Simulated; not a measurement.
# CH4S (triplet): one geometry, many settings at distance C1–H5 along a hydrogen transfer = 1.296 Å

Aim: run CH4S (triplet) at one geometry under a spread of methods and options, and see what each costs and gives.

The runs use an electronic-structure code, Gaussian basis; the settings change from run to run.

7 further runs of the same task are left out: 7 that didn't finish.

## Step 1: The system

The geometry derives from fragments relaxed apart (PBE0/def2-TZVP) and kept rigid, so it is no stationary point. A hydrogen atom is moved between rigid fragments.

6 atoms, charge 0, spin multiplicity 3.

Atoms are counted from 1 here; the program's logs count them from 0.

Bond lengths: C1–H2 1.090 Å, C1–H3 1.090 Å, C1–H4 1.090 Å, C1–H5 1.296 Å, H5–S6 1.534 Å. Angles: H2–C1–H3 109.5°, H2–C1–H4 109.5°, H2–C1–H5 109.5°, H3–C1–H4 109.5°, H3–C1–H5 109.5°, H4–C1–H5 109.5°, C1–H5–S6 180.0°.

## Step 2: MRCISD+Q(6,5)/STO-3G

File in.yaml:

```yaml
crystal:
  periodic: [false, false, false]
  atoms:
    - {symbol: C, position_ang: [-1.890600, 0.000000, 0.000000]}
    - {symbol: H, position_ang: [-2.253806, 1.027301, 0.000000]}
    - {symbol: H, position_ang: [-2.253806, -0.513650, 0.889668]}
    - {symbol: H, position_ang: [-2.253806, -0.513650, -0.889669]}
    - {symbol: H, position_ang: [-0.594600, 0.000000, 0.000000]}
    - {symbol: S, position_ang: [0.939400, 0.000000, 0.000000]}
basis:
  gaussian: {orbitals: STO-3G}
magnetization: {spin_polarized: false, initial_magnetization: 2}
correlation: {method: fic_mrcisd_q, electrons: all, active_space: {window: {electrons: 6, orbitals: 5}}}
```

The run is started by

```console
> dft run in.yaml --threads 1 --pin off --events-out ev --progress --plain --max-ram 2393MiB
```

The log of the run:

```text
Functional definition: HF
  name "HF"
  cite "Fock, Z. Phys. 61, 126 (1930) doi:10.1007/BF01340294"
  parent pbe
  exchange = exact_x
  correlation = 0
212 factors; integrals over basis functions are off by at most 3.2e-5 eV
mean field evaluation 1: about -11776.0433 eV, gradient 8.3e0 eV
mean field evaluation 2: about -11776.0958 eV, gradient 8.3e0 eV
mean field evaluation 4: about -11776.7621 eV, gradient 1.2e0 eV
mean field evaluation 8: about -11776.8064 eV, gradient 5.6e-4 eV
mean field evaluation 16: about -11776.8064 eV, gradient 4.5e-6 eV
mean field evaluation 32: about -11776.8064 eV, gradient 2.6e-6 eV
mean field evaluation 64: about -11776.2343 eV, gradient 3.8e-1 eV
mean field -11776.80640149 eV, -432.7896526488 hartree, gradient 4.1e-6 eV, S^2 2.000000; 10 other end points of the search recorded, 0 dependent functions left out
reference -11776.80640149 eV, -432.7896526488 hartree; 14, 12 occupied and 4, 6 virtual orbitals, 212 factors
state -11777.59602738 eV, -432.8186708650 hartree
contracted CI cycle   1: correlation 0.00000000 eV, 0.0000000000 hartree, residual 9.88e0 eV
contracted CI cycle   2: correlation -1.68185854 eV, -0.0618071614 hartree, residual 2.04e0 eV
contracted CI cycle   3: correlation -1.75292851 eV, -0.0644189344 hartree, residual 3.59e-1 eV
contracted CI cycle   4: correlation -1.75465062 eV, -0.0644822210 hartree, residual 1.10e-1 eV
contracted CI cycle   5: correlation -1.75473945 eV, -0.0644854853 hartree, residual 2.45e-2 eV
contracted CI cycle   6: correlation -1.75474366 eV, -0.0644856399 hartree, residual 3.38e-3 eV
contracted CI cycle   7: correlation -1.75474380 eV, -0.0644856454 hartree, residual 1.06e-3 eV
state -11777.59602738 eV, -432.8186708650 hartree; corrected -11779.41302286 eV, -432.8854442170 hartree
Total energy: -11779.41302286 eV, -432.8854442170 hartree
```

Wall time 0.78 s (1 thread of Arm Neoverse V1, shared host).

From the report: 100 determinants; active occupations 2.00, 1.97, 1.00, 1.00, 0.03.

## Step 3: MRCISD+Q(relaxed)(4,7)/STO-3G

in.yaml: that of step 2 with these lines changed.

```diff
@@ -12,2 +12,2 @@
 magnetization: {spin_polarized: false, initial_magnetization: 2}
-correlation: {method: fic_mrcisd_q, electrons: all, active_space: {window: {electrons: 6, orbitals: 5}}}
+correlation: {method: fic_mrcisd_q_relaxed, electrons: outside_noble_gas, active_space: {window: {electrons: 4, orbitals: 7}}}
```

The command is unchanged.

The log of the run (excerpt; [...] marks lines left out):

```text
Functional definition: HF
  name "HF"
  cite "Fock, Z. Phys. 61, 126 (1930) doi:10.1007/BF01340294"
  parent pbe
[...]
212 factors; integrals over basis functions are off by at most 3.2e-5 eV
[...]
mean field -11776.80640149 eV, -432.7896526488 hartree, gradient 4.1e-6 eV, S^2 2.000000; 10 other end points of the search recorded, 0 dependent functions left out
reference -11776.80640149 eV, -432.7896526488 hartree; 14, 12 occupied and 4, 6 virtual orbitals, 212 factors
state -11777.54411616 eV, -432.8167631629 hartree
contracted CI cycle   1: correlation -0.00000000 eV, -0.0000000000 hartree, residual 9.61e0 eV
contracted CI cycle   2: correlation -1.65681363 eV, -0.0608867780 hartree, residual 2.52e0 eV
contracted CI cycle   3: correlation -1.77650835 eV, -0.0652854777 hartree, residual 7.08e-1 eV
contracted CI cycle   4: correlation -1.78684587 eV, -0.0656653745 hartree, residual 2.01e-1 eV
[...]
contracted CI cycle   4: correlation -2.02498212 eV, -0.0744167204 hartree, residual 1.98e-1 eV
contracted CI cycle   5: correlation -2.02580591 eV, -0.0744469939 hartree, residual 5.55e-2 eV
contracted CI cycle   6: correlation -2.02587271 eV, -0.0744494489 hartree, residual 1.90e-2 eV
contracted CI cycle   7: correlation -2.02588024 eV, -0.0744497255 hartree, residual 5.70e-3 eV
contracted CI cycle   8: correlation -2.02588093 eV, -0.0744497510 hartree, residual 1.74e-3 eV
state -11777.28650638 eV, -432.8072961779 hartree; corrected -11779.40908916 eV, -432.8852996565 hartree
state -11777.28650638 eV, -432.8072961779 hartree; corrected -11779.40908916 eV, -432.8852996565 hartree
the orbitals are reached from a further start. From the first start the search ends at -11777.54409296 eV, -432.8167623100 hartree
WARN: the results are in doubt because another end's mean lies 0.258 eV lower, and its corrected mean 0.012 eV higher
Total energy: -11779.40908916 eV, -432.8852996565 hartree
In doubt: another end's mean lies 0.258 eV lower, and its corrected mean 0.012 eV higher
```

Run time: 2.1 s. Hardware: 1 thread of Arm Neoverse V1, shared host.

From the report: 441 determinants; active occupations 1.98, 1.00, 1.00, 0.02, 0.00, 0.00, 0.00. Mind the lines of doubt at the end of the log.

## Step 4: NEVPT2(10,7)/STO-3G

in.yaml: that of step 3 with these lines changed.

```diff
@@ -12,2 +12,3 @@
 magnetization: {spin_polarized: false, initial_magnetization: 2}
-correlation: {method: fic_mrcisd_q_relaxed, electrons: outside_noble_gas, active_space: {window: {electrons: 4, orbitals: 7}}}
+correlation: {method: sc_nevpt2, electrons: all, active_space: {window: {electrons: 10, orbitals: 7}}}
+accuracy: high
```

Launched as before.

The log of the run (excerpt; [...] marks lines left out):

```text
Functional definition: HF
  name "HF"
  cite "Fock, Z. Phys. 61, 126 (1930) doi:10.1007/BF01340294"
  parent pbe
[...]
290 factors; integrals over basis functions are off by at most 1.7e-8 eV
[...]
mean field -11776.80651121 eV, -432.7896566808 hartree, gradient 2.9e-8 eV, S^2 2.000000; 10 other end points of the search recorded, 0 dependent functions left out
reference -11776.80651121 eV, -432.7896566808 hartree; 14, 12 occupied and 4, 6 virtual orbitals, 290 factors
state -11777.61276901 eV, -432.8192861083 hartree
state -11777.61276901 eV, -432.8192861083 hartree; corrected -11778.89929942 eV, -432.8665652289 hartree
Total energy: -11778.89929942 eV, -432.8665652289 hartree
```

It took 2 s on 1 thread of Arm Neoverse V1, shared host.

From the report: 261 determinants; active occupations 2.00, 2.00, 2.00, 1.97, 1.00, 1.00, 0.03.

## Step 5: BCCD on ROHF/cc-pVDZ

in.yaml: that of step 4 with these lines changed.

```diff
@@ -10,5 +10,5 @@
 basis:
-  gaussian: {orbitals: STO-3G}
+  gaussian: {orbitals: cc-pVDZ}
 magnetization: {spin_polarized: false, initial_magnetization: 2}
-correlation: {method: sc_nevpt2, electrons: all, active_space: {window: {electrons: 10, orbitals: 7}}}
-accuracy: high
+hamiltonian: {pseudopotentials: {relativity: scalar}}
+correlation: {method: bccd, electrons: outside_noble_gas}
```

Same command.

The log of the run (excerpt; [...] marks lines left out):

```text
Functional definition: HF
  name "HF"
  cite "Fock, Z. Phys. 61, 126 (1930) doi:10.1007/BF01340294"
  parent pbe
[...]
498 factors; integrals over basis functions are off by at most 1.1e-3 eV
[...]
mean field -11934.96621153 eV, -438.6019184630 hartree, gradient 8.1e-9 eV, S^2 2.000000; 11 other end points of the search recorded, 0 dependent functions left out
[...]
determinant -11934.96621153 eV, -438.6019184630 hartree, with singles and doubles -11943.44922811 eV, -438.9136635723 hartree
determinant -11933.76058314 eV, -438.5576124368 hartree, with singles and doubles -11942.12568158 eV, -438.8650241346 hartree
6 core orbitals not correlated: weight in the atoms' cores, before any rotation towards them, 1.000 or more for the frozen orbitals, at most 0.000 for the correlated occupied ones
reference -11934.96621153 eV, -438.6019184630 hartree; 8, 6 occupied and 38, 40 virtual orbitals, 498 factors
second order -7.29539618 eV of doubles, -0.15677572 eV of singles
cycle   1  -8.48665320 eV  change   -3.6e-3 eV  update   4.3e-3
[...]
cycle   8  -8.48318811 eV  change   -1.7e-6 eV  update   5.1e-6
Total energy: -11943.44939964 eV, -438.9136698758 hartree
Relativity: scalar
```

Wall time 5.5 s (1 thread of Arm Neoverse V1, shared host).

From the report: correlation -8.4832 eV; largest double amplitude 0.06.

## Step 6: All runs side by side

 † marks a result that the program doubts.

| level | correlated | functions | energy (eV) | time |
| --- | --- | --- | --- | --- |
| MRCISD+Q(6,5)/STO-3G | all | 18 | -11779.4130 | 0.78 s |
| MRCISD+Q(relaxed)(4,7)/STO-3G † | outside noble gas | 18 | -11779.4091 | 2.1 s |
| NEVPT2(10,7)/STO-3G | all | 18 | -11778.8993 | 2 s |
| BCCD on ROHF/cc-pVDZ (relativity set) | outside noble gas | 52 | -11943.4494 | 5.5 s |

## Step 7: Outcome

```
quantity                                         value
    runs                                             4
quickest                  MRCISD+Q(6,5)/STO-3G, 0.78 s
 slowest  BCCD on ROHF/cc-pVDZ (relativity set), 5.5 s
```

Total energies in different bases, with other cores or another treatment of relativity can't be set against each other. BCCD on ROHF/cc-pVDZ (relativity set) took 7 times as long as MRCISD+Q(6,5)/STO-3G; the jobs differ in more than the method.
